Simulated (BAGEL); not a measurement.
**NClO (nitrosyl chloride) at PBE0/cc-pVTZ (density fitting with cc-pvqz-jkfit)**

What is the energy change on altering one bond length of NClO (nitrosyl chloride) at PBE0/cc-pVTZ (density fitting with cc-pvqz-jkfit)? 

Program for the calculation: BAGEL 1.2.2.

7 further runs of the same task are left out: 3 that didn't finish, 4 set aside as unsound or not needed.

**Experimental background.**

From NIST CCCBDB, for the gas: dipole moment 1.9 D.

The results are compared with them further down.

### Step 1. Starting point

NClO: 3 atoms, total charge 0, spin state singlet. SMILES: `O=NCl`. The shape is that of a PBE0-D4/def2-TZVP optimisation.

Bond lengths: O1–N2 1.127 Å, N2–Cl3 1.944 Å. Angles: O1–N2–Cl3 113.9°.

### Step 2. The energy at PBE0/cc-pVTZ (density fitting with cc-pvqz-jkfit)

File input.json:

```json
{ "bagel" : [

{
  "title" : "molecule",
  "basis" : "cc-pvtz.json",
  "df_basis" : "cc-pvqz-jkfit",
  "angstrom" : true,
  "geometry" : [
    { "atom" : "O", "xyz" : [    1.000080,   -0.338330,    0.513880 ] },
    { "atom" : "N", "xyz" : [    0.052050,   -0.599550,   -0.035840 ] },
    { "atom" : "Cl", "xyz" : [   -1.052130,    0.937900,   -0.478040 ] }
  ]
},
{ "title" : "ks", "xc_func" : "pbe0" },
{ "title" : "print", "file" : "orbitals.molden", "orbitals" : true }

]}
```

The basis set cc-pVTZ is read from a file made from the Basis Set Exchange's data (not shown).

On the command line:

```
$ BAGEL_NUM_THREADS=1 BAGEL input.json > input.out
```

Output:

```text
* using 1 threads per process

  ===============================================================
  ===============================================================

  *** Geometry ***

  { "atom" : "O", "xyz" : [      1.889877,     -0.639351,      0.971092 ] },
  { "atom" : "N", "xyz" : [      0.098360,     -1.132985,     -0.067728 ] },
  { "atom" : "Cl", "xyz" : [     -1.988238,      1.772374,     -0.903365 ] },

  Number of auxiliary basis functions:      360

  Since a DF basis is specified, we compute 2- and 3-index integrals:
    o Being stored without compression. Storage requirement is 0.025 GB

  Number of basis functions:       94
  Number of electrons      :       32

    * METHOD: MOLECULE                             0.13

  *** Kohn-Sham DFT ***

    * Removing 3797 points whose weight is below 1.00e-10
    * Grid points: 40921

  === Nuclear Repulsion ===
    86.2494624624

       - DIIS with orbital gradients will be used.

  === KS iteration (pbe0 / cc-pvtz.json) ===
      0       -534.64348550          0.12133364           0.15
      1       -440.34196424          0.28666980           0.12
      2       -497.56156608          0.11694370           0.11
      3       -436.51368959          0.25857045           0.11
      4       -559.94374253          0.15429193           0.11
      5       -566.06580463          0.15112529           0.11
      6       -565.50697510          0.15059805           0.11
      7       -565.61087642          0.14920363           0.11
      8       -531.60789887          0.15881138           0.11
      9       -582.11811535          0.08549857           0.11
     10       -589.83299454          0.00862381           0.11
     11       -589.84562521          0.00702935           0.11
     12       -589.86297008          0.00326342           0.11
     13       -589.86679031          0.00205014           0.11
     14       -589.86858438          0.00090758           0.11
     15       -589.86887945          0.00032626           0.11
     16       -589.86890835          0.00003990           0.11
     17       -589.86890898          0.00001069           0.11
     18       -589.86890902          0.00000480           0.10
     19       -589.86890903          0.00000075           0.11
     20       -589.86890903          0.00000034           0.10
     21       -589.86890903          0.00000025           0.10
     22       -589.86890903          0.00000005           0.10
     23       -589.86890903          0.00000001           0.11
    * SCF iteration converged.

    * Permanent dipole moment:
           (   -0.504656,     0.453795,    -0.228872) a.u.

    * METHOD: KS                                   2.83

    * METHOD: PRINT                                0.02

  ===============================================================
```

Wall time 3.3 s (1 thread of Arm Neoverse V1, shared host); peak memory 0.21 GiB.

### Step 3. The distorted shape

File input.json:

```json
{ "bagel" : [

{
  "title" : "molecule",
  "basis" : "cc-pvtz.json",
  "df_basis" : "cc-pvqz-jkfit",
  "angstrom" : true,
  "geometry" : [
    { "atom" : "O", "xyz" : [       2.325071,      -2.183235,       1.044510 ] },
    { "atom" : "N", "xyz" : [       1.377041,      -2.444455,       0.494790 ] },
    { "atom" : "Cl", "xyz" : [      -1.052130,       0.937900,      -0.478040 ] }
  ]
},

{ "title" : "ks", "xc_func" : "pbe0" },

{ "title" : "print", "file" : "orbitals.molden", "orbitals" : true }

]}
```

The basis set cc-pVTZ is read from a file made from the Basis Set Exchange's data (not shown).

On the command line:

```
$ BAGEL_NUM_THREADS=1 BAGEL input.json > input.out
```

Output:

```text
* using 1 threads per process

  ===============================================================
  ===============================================================

  *** Geometry ***

  { "atom" : "O", "xyz" : [      4.393747,     -4.125716,      1.973838 ] },
  { "atom" : "N", "xyz" : [      2.602230,     -4.619350,      0.935018 ] },
  { "atom" : "Cl", "xyz" : [     -1.988238,      1.772374,     -0.903365 ] },

  Number of auxiliary basis functions:      360

  Since a DF basis is specified, we compute 2- and 3-index integrals:
    o Being stored without compression. Storage requirement is 0.025 GB

  Number of basis functions:       94
  Number of electrons      :       32

    * METHOD: MOLECULE                             0.12

  *** Kohn-Sham DFT ***

    * Removing 2603 points whose weight is below 1.00e-10
    * Grid points: 42115

  === Nuclear Repulsion ===
    55.8866607589

       - DIIS with orbital gradients will be used.

  === KS iteration (pbe0 / cc-pvtz.json) ===
      0       -542.61892533          0.11835713           0.15
      1       -434.23952788          0.22108672           0.11
      2       -484.23248889          0.10210856           0.11
      3       -414.84108404          0.25053726           0.11
      4       -555.07485227          0.13094885           0.11
      5       -563.97245673          0.11155622           0.10
      6       -564.39462837          0.10351389           0.10
      7       -564.24830131          0.10503463           0.11
      8       -518.54803082          0.12388575           0.11
      9       -589.27500669          0.03773260           0.11
     10       -584.95347397          0.04663972           0.11
     11       -589.54405907          0.01227169           0.11
     12       -589.60428982          0.00992498           0.11
     13       -589.63430274          0.00786701           0.11
     14       -585.34537136          0.03764466           0.10
     15       -589.65018993          0.00664300           0.10
     16       -585.43739162          0.03669284           0.10
     17       -585.45709360          0.03669895           0.10
     18       -589.67582414          0.00649058           0.10
     19       -589.67034433          0.00651228           0.10
     20       -589.66665579          0.00637862           0.10
     21       -585.63665704          0.04343976           0.11
     22       -589.68601137          0.01277431           0.11
     23       -585.51784297          0.04159252           0.10
     24       -585.73841524          0.04750998           0.11
     25       -585.75283339          0.04788080           0.11
     26       -589.75877123          0.00417899           0.11
     27       -589.76099082          0.00234239           0.11
     28       -589.72724280          0.00575246           0.11
     29       -589.72349366          0.00594624           0.10
     30       -589.72679092          0.00577390           0.11
     31       -589.73725115          0.00513215           0.10
     32       -589.71455362          0.00640476           0.10
     33       -589.68122392          0.00738242           0.11
     34       -589.69126357          0.00717961           0.11
     35       -589.70601198          0.00691080           0.10
     36       -588.52838185          0.05645928           0.10
     37       -588.91788891          0.04539383           0.10
     38       -585.54859682          0.04401830           0.10
     39       -589.38233926          0.02781955           0.10
     40       -589.75599640          0.00394593           0.10
     41       -589.74920456          0.00702212           0.10
     42       -589.74912478          0.00509971           0.10
     43       -589.76191938          0.00210803           0.10
     44       -589.76342687          0.00146495           0.11
     45       -589.76468581          0.00057166           0.10
     46       -589.76480119          0.00050082           0.10
     47       -589.76491363          0.00032665           0.10
     48       -589.76499012          0.00006718           0.11
     49       -589.76499315          0.00001643           0.10
     50       -589.76499343          0.00000429           0.11
     51       -589.76499342          0.00001016           0.11
     52       -589.76499352          0.00000148           0.11
     53       -589.76499353          0.00000030           0.10
     54       -589.76499353          0.00000027           0.10
     55       -589.76499353          0.00000026           0.11
     56       -589.76499353          0.00000030           0.11
     57       -589.76499353          0.00000039           0.10
     58       -589.76499353          0.00000029           0.10
     59       -589.76499353          0.00000032           0.10
     60       -589.76499353          0.00000042           0.11
     61       -589.76499353          0.00000024           0.10
     62       -589.76499353          0.00000019           0.10
     63       -589.76499353          0.00000007           0.10
     64       -589.76499353          0.00000008           0.10
     65       -589.76499353          0.00000010           0.11
     66       -589.76499353          0.00000016           0.11
     67       -589.76499353          0.00000003           0.10
     68       -589.76499353          0.00000003           0.11
     69       -589.76499353          0.00000002           0.11
     70       -589.76499353          0.00000001           0.11
    * SCF iteration converged.

    * Permanent dipole moment:
           (   -2.243874,     2.549639,    -0.960430) a.u.

    * METHOD: KS                                   7.73

    * METHOD: PRINT                                0.02

  ===============================================================
```

Run time: 8.1 s. Hardware: 1 thread of Arm Neoverse V1, shared host; peak memory 0.22 GiB.

### Step 4. Results

Level: PBE0/cc-pVTZ (density fitting with cc-pvqz-jkfit).

| quantity | value |
| --- | --- |
| first shape: total energy | -589.86891 Eh |
| first shape: dipole moment | 1.82 D |
| first shape: HOMO energy | -8.56 eV |
| first shape: LUMO energy | -3.58 eV |
| first shape: HOMO–LUMO gap | 4.98 eV |
| distorted shape: total energy | -589.76499 Eh |
| distorted shape: dipole moment | 8.97 D |
| distorted shape: HOMO energy | -6.86 eV |
| distorted shape: LUMO energy | -6.10 eV |
| distorted shape: HOMO–LUMO gap | 0.76 eV |
| energy change with the N2–Cl3 bond stretched from 1.944 to 4.276 Å | 2.828 eV |

**Reading.** One bond (distorted shape) is far stretched, which a spin-restricted single reference describes badly; a broken-symmetry solution may lie lower. With the N2–Cl3 bond stretched from 1.944 to 4.276 Å the energy rises by 2.83 eV (273 kJ/mol). A restricted reference can't describe the breaking bond well at this length. Experiment gives 1.90 D for the dipole moment (NIST CCCBDB), so the computed value is 0.08 D (4 %) too low.
